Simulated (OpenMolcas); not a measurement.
# A workflow on SiH3OF (SMILES O[SiH2]F), part 3 of 3

OpenMolcas 26.06. Earlier steps stand in the parts before.

## 6. The energy along one coordinate at MC-PDFT[tPBE](2,2)/ANO-RCC-VDZP (DKH2) (run 5)

Contents of step5.inp:

```
>>> EXPORT MOLCAS_PRINT=2
>>> COPY $CurrDir/step2.RasOrb $Project.RasOrb
>>> ForEach K in (1, 2, 3, 4, 5, 6, 7, 8, 9)

&GATEWAY
  COORD=$CurrDir/point$K.xyz
  BASIS=ANO-RCC-VDZP
  GROUP=NoSym

&SEWARD

&RASSCF
  FILEORB=$Project.RasOrb
  SPIN=1
  NACTEL=2 0 0
  INACTIVE=16
  RAS2=2
  ORBLISTING=Nothing
  ORBAPPEAR=Compact

&MCPDFT
  KSDFT=T:PBE
>>> EndDo
```

Run with:

```bash
$ export MOLCAS_MEM=1860
$ pymolcas step5.inp > step5.log
```

Standard output:

```text
--- Start Module: gateway ---

                                              &GATEWAY

                       available to each process: 1.9 GB of memory, 1 thread

++    Symmetry information:
      ---------------------

                    Character Table for C1

                             E
                    a        1  x, y, xy, Rz, z, xz, Ry, yz, Rx, I
--

++    Basis set information:
      ----------------------

      Basis set label: O.ANO-RCC...3S2P1D.

      Electronic valence basis set:
      ------------------
      Associated Effective Charge   8.000000 au
      Associated Actual Charge      8.000000 au
      Nuclear Model: Point charge

      Shell  nPrim  nBasis  Cartesian Spherical Contaminant
         s      14       3        X
         p       9       2        X
         d       4       1                 X

      Basis set label: SI.ANO-RCC...4S3P1D.

      Electronic valence basis set:
      ------------------
      Associated Effective Charge  14.000000 au
      Associated Actual Charge     14.000000 au
      Nuclear Model: Point charge

      Shell  nPrim  nBasis  Cartesian Spherical Contaminant
         s      17       4        X
         p      12       3        X
         d       5       1                 X

      Basis set label: F.ANO-RCC...3S2P1D.

      Electronic valence basis set:
      ------------------
      Associated Effective Charge   9.000000 au
      Associated Actual Charge      9.000000 au
      Nuclear Model: Point charge

      Shell  nPrim  nBasis  Cartesian Spherical Contaminant
         s      14       3        X
         p       9       2        X
         d       4       1                 X

      Basis set label: H.ANO-RCC...2S1P.

      Electronic valence basis set:
      ------------------
      Associated Effective Charge   1.000000 au
      Associated Actual Charge      1.000000 au
      Nuclear Model: Point charge

      Shell  nPrim  nBasis  Cartesian Spherical Contaminant
         s       8       2        X
         p       4       1        X
--

++    Molecular structure info:
      -------------------------

                    ************************************************
                    **** Cartesian Coordinates / bohr, angstrom ****
                    ************************************************

     Center  Label                x              y              z                     x              y              z
        1      O1              -1.650092      -0.567445      -1.502510             -0.873191      -0.300279      -0.795094
        2      SI2              0.677673      -0.189689       0.477923              0.358609      -0.100379       0.252906
        3      F3               0.341662      -1.743839       2.679254              0.180800      -0.922800       1.417800
        4      H4              -3.276579       0.111722      -1.089605             -1.733891       0.059121      -0.576594
        5      H5               2.978036      -1.038554      -0.844318              1.575909      -0.549579      -0.446794
        6      H6               0.822804       2.446290       1.410881              0.435409       1.294521       0.746606

                    ***************************************
                    *    InterNuclear Distances / bohr    *
                    ***************************************

               1 O1            2 SI2           3 F3            4 H4            5 H5            6 H6
    1 O1       0.000000
    2 SI2      3.079497        0.000000
    3 F3       4.778926        2.715537        0.000000
    4 H4       1.810309        4.264282        5.544283        0.000000
    5 H5       4.698375        2.785779        4.456844        6.364237        0.000000
    6 H6       4.866791        2.799975        4.404254        5.339248        4.677081        0.000000

                    *******************************************
                    *    InterNuclear Distances / angstrom    *
                    *******************************************

               1 O1            2 SI2           3 F3            4 H4            5 H5            6 H6
    1 O1       0.000000
    2 SI2      1.629600        0.000000
    3 F3       2.528899        1.437000        0.000000
    4 H4       0.957974        2.256561        2.933908        0.000000
    5 H5       2.486273        1.474171        2.358460        3.367809        0.000000
    6 H6       2.575395        1.481683        2.330631        2.825409        2.475005        0.000000

                    **************************************
                    *    Valence Bond Angles / degree    *
                    **************************************
                          Atom centers                 Phi
                      3 F3       2 SI2      5 H5       108.21
                      3 F3       2 SI2      6 H6       105.97
                      5 H5       2 SI2      6 H6       113.72
--

            Nuclear Potential Energy            125.15404202 au

--- Stop Module: gateway /rc=_RC_ALL_IS_WELL_ ---

--- Start Module: seward ---

                                              &SEWARD

                       available to each process: 1.9 GB of memory, 1 thread

[... 131 lines left out ...]
      Convergence after 18 iterations
[... 12 lines left out ...]
      conf/sym  11     Coeff  Weight
[... 14 lines left out ...]
      RASSCF energy for state  1                   -465.89400888
[... 42 lines left out ...]
      Dipole Moment (debye):
[... 110 lines left out ...]
      Wave function energy weight                0.00
[... 251 lines left out ...]
      Nuclear repulsion energy =  119.53297071
[... 89 lines left out ...]
      printout of CI-coefficients larger than  0.05 for root  1
[... 9 lines left out ...]
      *                                                    Final results                                                     *
[... 19 lines left out ...]
::    RASSCF root number  1 Total energy:   -465.92331543
[... 84 lines left out ...]
      Spin density orbitals for root   1 are written to the SPDORB.1 file
[... 117 lines left out ...]
      Total MCPDFT energy for state   1                                  -466.93874089
[... 267 lines left out ...]
      Convergence after 11 iterations
[... 12 lines left out ...]
      conf/sym  11     Coeff  Weight
[... 14 lines left out ...]
      RASSCF energy for state  1                   -465.91591199
[... 42 lines left out ...]
      Dipole Moment (debye):
[... 110 lines left out ...]
      Wave function energy weight                0.00
[... 250 lines left out ...]
      Nuclear repulsion energy =  108.97207843
[... 89 lines left out ...]
      printout of CI-coefficients larger than  0.05 for root  1
[... 9 lines left out ...]
      *                                                    Final results                                                     *
[... 19 lines left out ...]
::    RASSCF root number  1 Total energy:   -465.88090706
[... 84 lines left out ...]
      Spin density orbitals for root   1 are written to the SPDORB.1 file
[... 117 lines left out ...]
      Total MCPDFT energy for state   1                                  -466.90067170
[... 268 lines left out ...]
      Convergence after 24 iterations
[... 12 lines left out ...]
      conf/sym  11     Coeff  Weight
[... 14 lines left out ...]
      RASSCF energy for state  1                   -465.82820451
[... 42 lines left out ...]
      Dipole Moment (debye):
[... 111 lines left out ...]
      Wave function energy weight                0.00
[... 251 lines left out ...]
      Nuclear repulsion energy =   97.05761029
[... 89 lines left out ...]
      printout of CI-coefficients larger than  0.05 for root  1
[... 9 lines left out ...]
      *                                                    Final results                                                     *
[... 19 lines left out ...]
::    RASSCF root number  1 Total energy:   -465.77545686
[... 83 lines left out ...]
      Spin density orbitals for root   1 are written to the SPDORB.1 file
[... 117 lines left out ...]
      Total MCPDFT energy for state   1                                  -466.79576195
[... 268 lines left out ...]
      Convergence after 17 iterations
[... 12 lines left out ...]
      conf/sym  11     Coeff  Weight
[... 14 lines left out ...]
      RASSCF energy for state  1                   -465.73959126
[... 42 lines left out ...]
      Dipole Moment (debye):
[... 109 lines left out ...]
      Wave function energy weight                0.00
[... 250 lines left out ...]
      Nuclear repulsion energy =   86.66702663
[... 89 lines left out ...]
      printout of CI-coefficients larger than  0.05 for root  1
[... 9 lines left out ...]
      *                                                    Final results                                                     *
[... 19 lines left out ...]
::    RASSCF root number  1 Total energy:   -465.72523069
[... 83 lines left out ...]
      Spin density orbitals for root   1 are written to the SPDORB.1 file
[... 117 lines left out ...]
      Total MCPDFT energy for state   1                                  -466.70103018
[... 267 lines left out ...]
      Convergence after  9 iterations
[... 12 lines left out ...]
      conf/sym  11     Coeff  Weight
[... 14 lines left out ...]
      RASSCF energy for state  1                   -465.72225536
[... 42 lines left out ...]
      Dipole Moment (debye):
[... 14 lines left out ...]
++    LoProp analysis:
      ----------------

++    Static properties:
      ------------------

      LoProp Charges per center

                   O1       SI2      F3       H4       H5       H6
      Nuclear      8.0000  14.0000   9.0000   1.0000   1.0000   1.0000
      Electronic  -8.7848 -13.2974  -9.0021  -0.6491  -1.1234  -1.1432

      Total       -0.7848   0.7026  -0.0021   0.3509  -0.1234  -0.1432
--

      Natural Bond Order analysis for root number:  1

++    Natural Bond Order analysis
      ---------------------------
      Based on LoProp computed density
      -------------------------------------------------------------------------------------
      Atom A       Atom B       Bond Order
      -------------------------------------------------------------------------------------
      NBO located      0.999 non-bonded electrons on atom O1
      NBO located      0.996 non-bonded electrons on atom SI2
      NBO located      1.000 non-bonded electrons on atom SI2
      NBO located      1.000 non-bonded electrons on atom SI2
      NBO located      0.999 non-bonded electrons on atom SI2
      NBO located      0.998 non-bonded electrons on atom SI2
      NBO located      1.000 non-bonded electrons on atom F3
      NBO located      1.000 non-bonded electrons on atom F3
      NBO located      1.013 non-bonded electrons on atom F3
      The remaining    9.358 electrons are to be considered as diffuse
--

--

      Average orbitals are written to the RASORB file
      Natural orbitals for root   1 are written to the RASORB.1 file
      Spin density orbitals for root   1 are written to the SPDORB.1 file

--- Stop Module: rasscf /rc=_RC_ALL_IS_WELL_ ---
--- Module rasscf spent 2 seconds ---

--- Start Module: mcpdft ---

                                              &MCPDFT

                       available to each process: 1.9 GB of memory, 1 thread

 ###############################################################################
 ###    WARNING: Deprecation warning: KSDF should be replaced                ###
 ###    with FUNC keyword                                                    ###
 ###############################################################################

++    Wave function specifications:
      -----------------------------

      Number of closed shell electrons          32
      Number of electrons in active shells       2
      Max number of holes in RAS1 space          0
      Max nr of electrons in RAS3 space          0
      Number of inactive orbitals               16
      Number of active orbitals                  2
      Number of secondary orbitals              43
      Spin quantum number                      0.0
      State symmetry                             1
      Number of CSFs                             3
      Number of RASSCF root(s) available         1
--

++    Orbital specifications:
      -----------------------

      Symmetry species                           1
                                                 a
      Frozen orbitals                            0
      Inactive orbitals                         16
      Active orbitals                            2
      RAS1 orbitals                              0
      RAS2 orbitals                              2
      RAS3 orbitals                              0
      Secondary orbitals                        43
      Deleted orbitals                           0
      Number of basis functions                 61
--

++    MCPDFT specifications:
      ----------------------

      Cholesky decomposition                     Off
      Type of calculation                        MC-PDFT
      On-Top Functional                          T:PBE
      Exchange scaling factor                    1.00
      Correlation scaling factor                 1.00
      Wave function energy weight                0.00
--

      Numerical integration parameters
      --------------------------------
      Radial quadrature type:                         MHL
      Size of radial grid:                            75
      Lebedev angular grid:                           29
      Angular grid pruned with the crowding factor:  3.00E+00
                                 and fading factor:  6.00E+00
      Screening threshold for integral computation:   1.00E-11
      Radial quadrature accuracy:                     1.00E-25
      Maximum batch size:                             128
      AO values are stored on disk

++    DFT functional specifications:
      ------------------------------
      Using Libxc version: 6.2.2
      Please cite the following reference:
      S. Lehtola, C. Steigemann, M. J.T. Oliveira, and M. A.L. Marques.,  SoftwareX 7, 1–5 (2018) doi:10.1016/j.softx.2017.11.002

      * Perdew, Burke & Ernzerhof
        - J. P. Perdew, K. Burke, and M. Ernzerhof.,  Phys. Rev. Lett. 77, 3865 (1996) doi:10.1103/PhysRevLett.77.3865
        - J. P. Perdew, K. Burke, and M. Ernzerhof.,  Phys. Rev. Lett. 78, 1396 (1997) doi:10.1103/PhysRevLett.78.1396
      * Perdew, Burke & Ernzerhof
        - J. P. Perdew, K. Burke, and M. Ernzerhof.,  Phys. Rev. Lett. 77, 3865 (1996) doi:10.1103/PhysRevLett.77.3865
        - J. P. Perdew, K. Burke, and M. Ernzerhof.,  Phys. Rev. Lett. 78, 1396 (1997) doi:10.1103/PhysRevLett.78.1396
--
   File JOBOLD not found -- use JOBIPH.
      The MO-coefficients are taken from the file:
      JOBIPH
 Reference MC-SCF energies taken from JOBIPH

++    MC-PDFT RESULTS, STATE 0001
      ---------------------------

      MCSCF reference energy                                             -465.72225536

      Integrated total density:                                                 34.000
      Integrated alpha density before functional transformation:                17.000
      Integrated  beta density before functional transformation:                17.000
      Integrated alpha density  after functional transformation:                17.993
      Integrated  beta density  after functional transformation:                16.007
      Integrated alpha tau     before functional transformation:                 0.000
      Integrated  beta tau     before functional transformation:                 0.000
      Integrated alpha tau      after functional transformation:                 0.000
      Integrated  beta tau      after functional transformation:                 0.000
      NOTE:
      Densities after transformation are intermediate quantities
      and should not be interpreted as real spin densities

      Exchange energy scaling factor                                          1.000000
      Correlation energy scaling factor                                       1.000000

      Integrated alpha exchange energy                                      -20.425070
      Integrated beta  exchange energy                                      -19.242249
      Integrated  correlation   energy                                       -1.155445

      Nuclear Repulsion energy                                             81.34492677
      CASSCF contribution energy                                         -425.87032034
      On-top energy                                                       -40.82276487

      Total MCPDFT energy for state   1                                  -466.69308521
--

::    MCPDFT root number  1 Total energy:   -466.69308521

--- Stop Module: mcpdft /rc=_RC_ALL_IS_WELL_ ---
--- Module mcpdft spent 1 second ---

>>> END FOREACH

.##################.
.# Happy landing! #.
.##################.

    Timing: Wall=85.49 User=72.64 System=11.88
```

It took 86 s on 1 thread of AMD EPYC 7R43 (Zen 3), shared host; peak memory 0.41 GiB.

The scan, from its lowest point:

```csv
F3–Si2 (Å),energy (kJ/mol)
1.437,83.9
1.596,0.0
1.756,14.0
1.995,100.0
2.314,232.6
2.713,375.4
3.192,528.3
3.831,624.1
4.788,645.0
```

## 7. Outcome

This closing draws on all 3 parts.

| quantity | value |
| --- | --- |
| run 1, HF/ANO-RCC-MB: total energy | -465.59509 Eh |
| run 1, HF/ANO-RCC-MB: dipole moment | 1.95 D |
| run 1, HF/ANO-RCC-MB: HOMO energy | -13.52 eV |
| run 1, HF/ANO-RCC-MB: LUMO energy | 6.94 eV |
| run 1, HF/ANO-RCC-MB: HOMO–LUMO gap | 20.47 eV |
| run 2, CASSCF(2,2)/ANO-RCC-VDZP: total energy | -465.92332 Eh |
| run 2, CASSCF(2,2)/ANO-RCC-VDZP: dipole moment (CASSCF density) | 1.79 D |
| run 3, CASPT2(2,2)/ANO-RCC-VDZP: lowest energy of the scan | -466.39175 Eh |
| run 4, SC-NEVPT2(2,2)/ANO-RCC-VDZP: lowest energy of the scan | -466.38946 Eh |
| run 5, MC-PDFT[tPBE](2,2)/ANO-RCC-VDZP: lowest energy of the scan | -466.93874 Eh |

What this shows: Mulliken charges (run 1, HF/ANO-RCC-MB) run from -0.85 on O1 to +1.28 on Si2. Mulliken charges (run 2, CASSCF(2,2)/ANO-RCC-VDZP) run from -0.48 on O1 to +1.15 on Si2; they depend strongly on the basis.
